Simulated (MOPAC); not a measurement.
MOPAC input (PM6):

```
PM6 FORCE THERMO(298,298) PRECISE LET UHF MS=0.5 GEO-OK AUX(PRECISION=9) THREADS=1
C2H4N

C     0.15371404 1   -0.39463576 1    0.73640493 1
N    -0.05040420 1    0.83298974 1    0.10051586 1
C    -0.09147037 1   -0.43862996 1   -0.71580751 1
H     0.72423166 1    1.47990259 1   -0.01724526 1
H    -1.07512681 1   -0.69542242 1   -1.12335689 1
H     0.17456274 1   -0.86794809 1    1.66270195 1
H     0.71167708 1   -0.70546181 1   -1.40401033 1
```

Output:

```
 *******************************************************************************
 **                                                                           **
 **                              MOPAC v23.2.5                                **
 **                                                                           **
 *******************************************************************************
 ** MOPAC's Digital Object Identifier: https://doi.org/10.5281/zenodo.6511958 **
 **                                                                           **
 ** Please cite the open-source release paper for use of this MOPAC version:  **
 ** J. E. Moussa and J. J. P. Stewart (2026)                                  **
 ** MOPAC: An open-source semiempirical molecular orbital program             **
 ** J. Open Source Softw., 11(119), 8025, https://doi.org/10.21105/joss.08025 **
 *******************************************************************************

                              PM6 CALCULATION RESULTS

 *******************************************************************************
 *  PM6        - The PM6 Hamiltonian to be used
 *  GEO-OK     - OVERRIDE INTERATOMIC DISTANCE AND OTHER SAFETY CHECKS
 *  UHF        - UNRESTRICTED HARTREE-FOCK CALCULATION
 *  MS=        - IN MECI, MAGNETIC COMPONENT OF SPIN =  0.5
 *  LET        - OVERRIDE SOME SAFETY CHECKS
 *  PRECISE    - TIGHTER CRITERIA TO BE USED
 *  FORCE      - FORCE CALCULATION SPECIFIED
 *  AUX        - OUTPUT AUXILIARY INFORMATION
 *  THERMO     - THERMODYNAMIC QUANTITIES TO BE CALCULATED
 *******************************************************************************
PM6 FORCE THERMO(298,298) PRECISE LET UHF MS=0.5 GEO-OK AUX(PRECISION=9) THREADS=1
 C2H4N

   ATOM   CHEMICAL          X               Y               Z
  NUMBER   SYMBOL      (ANGSTROMS)     (ANGSTROMS)     (ANGSTROMS)

     1       C          0.15371404  *  -0.39463576  *   0.73640493  *
     2       N         -0.05040420  *   0.83298974  *   0.10051586  *
     3       C         -0.09147037  *  -0.43862996  *  -0.71580751  *
     4       H          0.72423166  *   1.47990259  *  -0.01724526  *
     5       H         -1.07512681  *  -0.69542242  *  -1.12335689  *
     6       H          0.17456274  *  -0.86794809  *   1.66270195  *
     7       H          0.71167708  *  -0.70546181  *  -1.40401033  *

          CARTESIAN COORDINATES

    NO.       ATOM           X           Y           Z

     1         C          0.1537     -0.3946      0.7364
     2         N         -0.0504      0.8330      0.1005
     3         C         -0.0915     -0.4386     -0.7158
     4         H          0.7242      1.4799     -0.0172
     5         H         -1.0751     -0.6954     -1.1234
     6         H          0.1746     -0.8679      1.6627
     7         H          0.7117     -0.7055     -1.4040

 General Reference for PM6:
 "Optimization of Parameters for Semiempirical Methods V: Modification of NDDO Approximations
 and Application to 70 Elements", J. J. P. Stewart, J. Mol. Mod., 13, 1173-1213 (2007)
 URL: https://link.springer.com/article/10.1007/s00894-007-0233-4

           Empirical Formula: C2 H4 N  =     7 atoms

      MOLECULAR POINT GROUP   :   C1
[...]
 REDUCED MASS        0.4648         C 1 -- C 3          +4.2% ( 19.2%)     40.3%
 EFFECTIVE MASS      1.5652
 FORCE CONSTANT      0.4794

 VIBRATION         11   11A          ATOM PAIR     ENERGY CONTRIBUTION    RADIAL
 FREQUENCY          1582.93         C 1 -- C 3         +27.3% ( 77.6%)     97.6%
 TRANSITION DIPOLE   1.2005         C 1 -- N 2         +26.3% ( 76.3%)     97.9%
 TRAVEL (Ang.)       0.1102         N 2 -- C 3         +17.1% ( 61.5%)     98.9%
 REDUCED MASS        3.5078         C 1 -- H 6         +10.0% ( 46.9%)     98.1%
 EFFECTIVE MASS     12.0720
 FORCE CONSTANT      5.1786

 VIBRATION         12   12A          ATOM PAIR     ENERGY CONTRIBUTION    RADIAL
 FREQUENCY          2697.94         C 3 -- H 5         +49.7% ( 72.9%)     98.6%
 TRANSITION DIPOLE   0.6536         C 3 -- H 7         +47.7% ( 71.4%)     98.5%
 TRAVEL (Ang.)       0.2244         N 2 -- C 3          +0.9% (  9.7%)      0.1%
 REDUCED MASS        0.4962         C 1 -- C 3          +0.9% (  9.6%)      0.0%
 EFFECTIVE MASS      1.4629
 FORCE CONSTANT      2.1281

 VIBRATION         13   13A          ATOM PAIR     ENERGY CONTRIBUTION    RADIAL
 FREQUENCY          2762.52         C 3 -- H 7         +50.5% ( 70.2%)     96.0%
 TRANSITION DIPOLE   0.6074         C 3 -- H 5         +47.9% ( 68.5%)     95.4%
 TRAVEL (Ang.)       0.2249         C 1 -- C 3          +0.8% (  8.7%)     87.9%
 REDUCED MASS        0.4827         N 2 -- C 3          +0.8% (  8.6%)     73.5%
 EFFECTIVE MASS      1.2498
 FORCE CONSTANT      2.1706

 VIBRATION         14   14A          ATOM PAIR     ENERGY CONTRIBUTION    RADIAL
 FREQUENCY          2776.33         N 2 -- H 4         +97.5% ( 99.5%)     99.3%
 TRANSITION DIPOLE   0.7769         C 1 -- N 2          +0.8% (  9.0%)     37.8%
 TRAVEL (Ang.)       0.1622         N 2 -- C 3          +0.8% (  8.9%)     36.9%
 REDUCED MASS        0.9231         C 3 -- H 5          +0.6% (  7.8%)     99.1%
 EFFECTIVE MASS      1.4061
 FORCE CONSTANT      4.1922

 VIBRATION         15   15A          ATOM PAIR     ENERGY CONTRIBUTION    RADIAL
 FREQUENCY          2821.52         C 1 -- H 6         +96.0% ( 99.9%)    100.0%
 TRANSITION DIPOLE   0.9147         C 1 -- C 3          +1.9% ( 14.2%)     78.6%
 TRAVEL (Ang.)       0.1606         C 1 -- N 2          +1.9% ( 14.2%)     71.6%
 REDUCED MASS        0.9271
 EFFECTIVE MASS      1.5553
 FORCE CONSTANT      4.3487

      SYMMETRY NUMBER FOR POINT-GROUP C1  =  1

          SYSTEM IS A GROUND STATE

 C2H4N

          MOLECULE IS NOT LINEAR

          THERE ARE 15 GENUINE VIBRATIONS IN THIS SYSTEM
          THIS THERMODYNAMICS CALCULATION IS LIMITED TO
          MOLECULES WHICH HAVE NO INTERNAL ROTATIONS

                    CALCULATED THERMODYNAMIC PROPERTIES
                                          *
   TEMP. (K)   PARTITION FUNCTION   H.O.F.    ENTHALPY  HEAT CAPACITY ENTROPY
                                   KCAL/MOL   CAL/MOLE    CAL/K/MOL  CAL/K/MOL

 298.00  VIB.     0.1193D+01                   358.3786     4.6466     1.5533
         ROT.     0.9622D+04                   888.2803     2.9808    21.2070
         INT.     0.1148D+05                  1246.6589     7.6274    22.7603
         TRA.     0.2637D+27                  1480.4672     4.9680    37.1342
         TOT.                       62.853    2727.1260    12.5954    59.8945

   *: NOTE: HEATS OF FORMATION ARE RELATIVE TO THE
            ELEMENTS IN THEIR STANDARD STATE AT 298K
              (=  Standard Enthalpy of Formation).

            Hvib:  Zero-point energy is not included.
                   frequencies of less than zero cm-1 are not included.
            Hrot = (3/2)RT
            Htra = (3/2)RT + pV = (5/2)RT

            Heat capacity is Cp, not Cv

          For more information, see: HTTP://OpenMOPAC.net/Manual/thermochemistry.html

           FORCE CONSTANT IN CARTESIAN COORDINATES (Millidynes/A)

    ATOM   CHEMICAL       X               Y               Z
   NUMBER   SYMBOL  FORCE CONSTANT  FORCE CONSTANT  FORCE CONSTANT

      1       C       10.460839        6.241302        1.193957
      2       N        8.482816        4.849248        3.734804
      3       C        3.482873       10.366549        5.923042
      4       H        1.759082        0.974236        2.725196
      5       H        0.527188        1.872782        2.980755
      6       H        3.083857        1.705984        0.213646
      7       H        0.496502        2.038132        2.845302

 **********************
 *                    *
 * JOB ENDED NORMALLY *
 *                    *
 **********************

 == MOPAC DONE ==
```
